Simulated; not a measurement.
# BH (triplet): one geometry, many settings

What do other methods and options give for BH (triplet) at this geometry, and how long do they take?

The runs use an electronic-structure code, Gaussian basis; the settings change from run to run.

20 further runs of the same task are left out: 2 for a known fault of the program, 9 that didn't finish, 9 set aside as unsound or not needed.

### 1 What is computed

The geometry is a PBE0/def2-TZVPD stationary point (not a proven minimum) of the parent state, kept for this charge and spin.

2 atoms, charge 0, spin multiplicity 3.

Atoms are counted from 1 here; the program's logs count them from 0.

Bond lengths: B1–H2 1.206 Å.

Coordinates:

```
B     0.0000    0.0000    0.0000
H     0.0000    0.0000    1.2058
```

### 2 NEVPT2(2,4)/6-31++G**

Contents of in.yaml:

```yaml
crystal:
  periodic: [false, false, false]
  atoms:
    - {symbol: B, position_ang: [0.000000, 0.000000, 0.000000]}
    - {symbol: H, position_ang: [0.000000, 0.000000, 1.205800]}
basis:
  gaussian: {orbitals: "6-31++G**", fitting: {mean_field: def2-universal-jkfit}}
magnetization: {spin_polarized: false, initial_magnetization: 2}
correlation: {method: sc_nevpt2, electrons: outside_noble_gas, active_space: {window: {electrons: 2, orbitals: 4}}}
```

Run with:

```console
dft run in.yaml --threads 1 --pin off --events-out ev --progress --plain --max-ram 2393MiB
```

What it wrote:

```text
Functional definition: HF
  name "HF"
  cite "Fock, Z. Phys. 61, 126 (1930) doi:10.1007/BF01340294"
  parent pbe
  exchange = exact_x
  correlation = 0
93 factors; integrals over basis functions are off by at most 2.7e-1 eV
mean field evaluation 1: about -681.8437 eV, gradient 7.5e0 eV
mean field evaluation 2: about -682.9978 eV, gradient 3.9e0 eV
mean field evaluation 4: about -683.2618 eV, gradient 3.4e-1 eV
mean field evaluation 8: about -678.6794 eV, gradient 9.9e0 eV
mean field evaluation 16: about -683.2630 eV, gradient 2.9e-3 eV
mean field -683.26304193 eV, -25.1094536586 hartree, gradient 7.6e-7 eV, S^2 2.000000; 3 other end points of the search recorded, 0 dependent functions left out
reference -683.26304193 eV, -25.1094536586 hartree; 4, 2 occupied and 21, 23 virtual orbitals, 93 factors
state -683.34685579 eV, -25.1125337612 hartree
state -683.34685579 eV, -25.1125337612 hartree; corrected -684.40867672 eV, -25.1515549607 hartree
Total energy: -684.40867672 eV, -25.1515549607 hartree
```

It took 0.63 s on 1 thread of AMD EPYC, shared host.

From the report: 8 determinants; active occupations 1.00, 1.00, 0.00, 0.00.

### 3 CASSCF(4,4)/aug-cc-pVDZ

Contents of in.yaml:

```yaml
crystal:
  periodic: [false, false, false]
  atoms:
    - {symbol: B, position_ang: [0.000000, 0.000000, 0.000000]}
    - {symbol: H, position_ang: [0.000000, 0.000000, 1.205800]}
basis:
  gaussian: {orbitals: aug-cc-pVDZ}
magnetization: {spin_polarized: false, initial_magnetization: 2}
hamiltonian: {pseudopotentials: {relativity: scalar}}
correlation: {active_space: {window: {electrons: 4, orbitals: 4}}}
```

Launched as before.

What it wrote:

```text
Functional definition: HF
  name "HF"
  cite "Fock, Z. Phys. 61, 126 (1930) doi:10.1007/BF01340294"
  parent pbe
  exchange = exact_x
  correlation = 0
315 factors; integrals over basis functions are off by at most 3.6e-4 eV
mean field evaluation 1: about -682.0953 eV, gradient 7.3e0 eV
mean field evaluation 2: about -682.0955 eV, gradient 7.3e0 eV
mean field evaluation 4: about -683.4273 eV, gradient 1.5e0 eV
mean field evaluation 8: about -683.4807 eV, gradient 1.4e-3 eV
mean field evaluation 16: about -683.4807 eV, gradient 1.7e-2 eV
mean field evaluation 32: about -683.4221 eV, gradient 2.9e0 eV
mean field -683.48071770 eV, -25.1174530957 hartree, gradient 2.1e-6 eV, S^2 2.000000; 3 other end points of the search recorded, 0 dependent functions left out
reference -683.48071770 eV, -25.1174530957 hartree; 4, 2 occupied and 28, 30 virtual orbitals, 315 factors
state -683.89343798 eV, -25.1326202860 hartree
Total energy: -683.89343798 eV, -25.1326202860 hartree
Relativity: scalar
```

It took 1.3 s on 1 thread of AMD EPYC, shared host.

From the report: 36 determinants; active occupations 1.98, 1.00, 1.00, 0.02.

### 4 CCSD on ROHF/def2-mTZVP

Contents of in.yaml:

```yaml
crystal:
  periodic: [false, false, false]
  atoms:
    - {symbol: B, position_ang: [0.000000, 0.000000, 0.000000]}
    - {symbol: H, position_ang: [0.000000, 0.000000, 1.205800]}
basis:
  gaussian: {orbitals: def2-mTZVP}
magnetization: {spin_polarized: false, initial_magnetization: 2}
correlation: {method: ccsd, electrons: outside_noble_gas, diis_vectors: 12}
```

Launched as before.

What it wrote, shortened:

```text
Functional definition: HF
  name "HF"
  cite "Fock, Z. Phys. 61, 126 (1930) doi:10.1007/BF01340294"
  parent pbe
[...]
210 factors; integrals over basis functions are off by at most 1.1e-3 eV
[...]
mean field -683.35683171 eV, -25.1129003695 hartree, gradient 8.1e-6 eV, S^2 2.000000; 2 other end points of the search recorded, 0 dependent functions left out
1 core orbitals not correlated: weight in the atoms' cores, before any rotation towards them, 1.000 or more for the frozen orbitals, at most 0.000 for the correlated occupied ones
reference -683.35683171 eV, -25.1129003695 hartree; 3, 1 occupied and 18, 20 virtual orbitals, 210 factors
second order -0.94803568 eV of doubles, -0.01706934 eV of singles
cycle   1  -1.17981952 eV  change   -2.1e-1 eV  update   3.8e-2
[...]
cycle  10  -1.29876714 eV  change    4.0e-6 eV  update   1.6e-6
Total energy: -684.65559885 eV, -25.1606291816 hartree
```

Run time: 0.86 s. Hardware: 1 thread of AMD EPYC, shared host.

From the report: correlation -1.2988 eV; T1 0.020; largest double amplitude 0.04.

### 5 FCI/def2-SVP

Contents of in.yaml:

```yaml
crystal:
  periodic: [false, false, false]
  atoms:
    - {symbol: B, position_ang: [0.000000, 0.000000, 0.000000]}
    - {symbol: H, position_ang: [0.000000, 0.000000, 1.205800]}
basis:
  gaussian: {orbitals: def2-SVP}
magnetization: {spin_polarized: false, initial_magnetization: 2}
correlation: {method: fci, electrons: outside_noble_gas}
```

Launched as before.

What it wrote:

```text
Functional definition: HF
  name "HF"
  cite "Fock, Z. Phys. 61, 126 (1930) doi:10.1007/BF01340294"
  parent pbe
  exchange = exact_x
  correlation = 0
310 factors; integrals over basis functions are off by at most 2.1e-7 eV
mean field evaluation 1: about -681.5039 eV, gradient 7.5e0 eV
mean field evaluation 2: about -681.5040 eV, gradient 7.5e0 eV
mean field evaluation 4: about -682.6541 eV, gradient 1.0e0 eV
mean field evaluation 8: about -682.6769 eV, gradient 3.4e-4 eV
mean field evaluation 16: about -682.6769 eV, gradient 3.9e-6 eV
mean field -682.67687101 eV, -25.0879122746 hartree, gradient 1.5e-6 eV, S^2 2.000000; 2 other end points of the search recorded, 0 dependent functions left out
1 core orbitals not correlated: weight in the atoms' cores, before any rotation towards them, 1.000 or more for the frozen orbitals, at most 0.000 for the correlated occupied ones
reference -682.67687101 eV, -25.0879122746 hartree; 3, 1 occupied and 15, 17 virtual orbitals, 310 factors
state -684.18421935 eV, -25.1433063043 hartree
Total energy: -684.18421935 eV, -25.1433063043 hartree
```

It took 1.6 s on 1 thread of AMD EPYC, shared host.

From the report: 5,840 determinants, symmetry B1.

### 6 CCSDT(Q)/cc-pVDZ

Contents of in.yaml:

```yaml
crystal:
  periodic: [false, false, false]
  atoms:
    - {symbol: B, position_ang: [0.000000, 0.000000, 0.000000]}
    - {symbol: H, position_ang: [0.000000, 0.000000, 1.205800]}
basis:
  gaussian: {orbitals: cc-pVDZ}
magnetization: {spin_polarized: true, initial_magnetization: 2}
hamiltonian: {xc: {name: B3LYP}, pseudopotentials: {relativity: none}}
correlation: {method: ccsdt_q, electrons: all}
```

Launched as before.

What it wrote, shortened:

```text
Functional definition: B3LYP
  name "B3LYP"
  cite "Stephens, Devlin, Chabalowski & Frisch, J. Phys. Chem. 98, 11623 (1994) doi:10.1021/j100096a001"
  cite "Becke, Phys. Rev. A 38, 3098 (1988) doi:10.1103/PhysRevA.38.3098"
  cite "Lee, Yang & Parr, Phys. Rev. B 37, 785 (1988) doi:10.1103/PhysRevB.37.785"
  cite "Vosko, Wilk & Nusair, Can. J. Phys. 58, 1200 (1980) doi:10.1139/p80-159"
[...]
316 factors; integrals over basis functions are off by at most 2.1e-7 eV
[...]
mean field -687.11922788 eV, -25.2511658786 hartree, gradient 3.0e-6 eV, S^2 2.001129; 0 other end points of the search recorded, 0 dependent functions left out
reference -683.23962314 eV, -25.1085930340 hartree; 4, 2 occupied and 15, 17 virtual orbitals, 316 factors
second order -1.17892290 eV of doubles, -0.05215940 eV of singles
cycle   1  -1.49867499 eV  change   -2.7e-1 eV  update   3.9e-2
[...]
cycle  11  -1.63667159 eV  change   -1.7e-7 eV  update   7.1e-7
perturbative correction -0.00027082 eV, -0.0000099524 hartree
Total energy: -684.87656554 eV, -25.1687495577 hartree
```

Run time: 4.6 s. Hardware: 1 thread of AMD EPYC, shared host.

From the report: ⟨S²⟩ of the determinant 2.001 (pure triplet: 2.00); correlation -1.6369 eV; T1 0.009; largest double amplitude 0.06. The orbitals are Kohn-Sham ones, so correlation energy and T1 don't compare with those on Hartree-Fock orbitals.

### 7 MRCISD+Q(relaxed)(4,6)/aug-cc-pVDZ

Contents of in.yaml:

```yaml
crystal:
  periodic: [false, false, false]
  atoms:
    - {symbol: B, position_ang: [0.000000, 0.000000, 0.000000]}
    - {symbol: H, position_ang: [0.000000, 0.000000, 1.205800]}
basis:
  gaussian: {orbitals: aug-cc-pVDZ}
magnetization: {spin_polarized: false, initial_magnetization: 2}
correlation: {method: fic_mrcisd_q_relaxed, electrons: valence, active_space: {window: {electrons: 4, orbitals: 6}}}
```

Launched as before.

What it wrote, shortened:

```text
Functional definition: HF
  name "HF"
  cite "Fock, Z. Phys. 61, 126 (1930) doi:10.1007/BF01340294"
  parent pbe
[...]
315 factors; integrals over basis functions are off by at most 3.6e-4 eV
[...]
mean field -683.30656748 eV, -25.1110531930 hartree, gradient 2.1e-6 eV, S^2 2.000000; 3 other end points of the search recorded, 0 dependent functions left out
reference -683.30656748 eV, -25.1110531930 hartree; 4, 2 occupied and 28, 30 virtual orbitals, 315 factors
state -684.08646340 eV, -25.1397138396 hartree
contracted CI cycle   1: correlation -0.00000000 eV, -0.0000000000 hartree, residual 6.20e0 eV
contracted CI cycle   2: correlation -0.73237887 eV, -0.0269144270 hartree, residual 1.92e0 eV
contracted CI cycle   3: correlation -0.80064856 eV, -0.0294232918 hartree, residual 7.73e-1 eV
contracted CI cycle   4: correlation -0.81410897 eV, -0.0299179530 hartree, residual 3.97e-1 eV
contracted CI cycle   5: correlation -0.81776898 eV, -0.0300524557 hartree, residual 1.89e-1 eV
contracted CI cycle   6: correlation -0.81843067 eV, -0.0300767725 hartree, residual 8.60e-2 eV
contracted CI cycle   7: correlation -0.81855970 eV, -0.0300815141 hartree, residual 3.08e-2 eV
contracted CI cycle   8: correlation -0.81857537 eV, -0.0300820900 hartree, residual 1.16e-2 eV
contracted CI cycle   9: correlation -0.81857778 eV, -0.0300821787 hartree, residual 4.44e-3 eV
contracted CI cycle  10: correlation -0.81857817 eV, -0.0300821931 hartree, residual 1.92e-3 eV
contracted CI cycle  11: correlation -0.81857825 eV, -0.0300821959 hartree, residual 9.05e-4 eV
state -684.08646340 eV, -25.1397138396 hartree; corrected -684.92363746 eV, -25.1704794186 hartree
Total energy: -684.92363746 eV, -25.1704794186 hartree
```

Run time: 3.8 s. Hardware: 1 thread of AMD EPYC, shared host.

From the report: 108 determinants; active occupations 1.97, 1.00, 1.00, 0.02, 0.01, 0.01.

### 8 The runs in one table

| level | correlated | functions | energy (eV) | time |
| --- | --- | --- | --- | --- |
| NEVPT2(2,4)/6-31++G** | outside noble gas | 25 | -684.4087 | 0.63 s |
| CASSCF(4,4)/aug-cc-pVDZ (relativity set) |  | 32 | -683.8934 | 1.3 s |
| CCSD on ROHF/def2-mTZVP | outside noble gas | 22 | -684.6556 | 0.86 s |
| FCI/def2-SVP | outside noble gas | 19 | -684.1842 | 1.6 s |
| CCSDT(Q)/cc-pVDZ (on B3LYP orbitals) | all | 19 | -684.8766 | 4.6 s |
| MRCISD+Q(relaxed)(4,6)/aug-cc-pVDZ | valence | 32 | -684.9236 | 3.8 s |

### 9 What came out

| quantity | value |
| --- | --- |
| runs | 6 |
| quickest | NEVPT2(2,4)/6-31++G**, 0.63 s |
| slowest | CCSDT(Q)/cc-pVDZ (on B3LYP orbitals), 4.6 s |

Total energies in different bases, with other cores or another treatment of relativity can't be set against each other. CCSDT(Q)/cc-pVDZ (on B3LYP orbitals) took 7 times as long as NEVPT2(2,4)/6-31++G**; the jobs differ in more than the method.
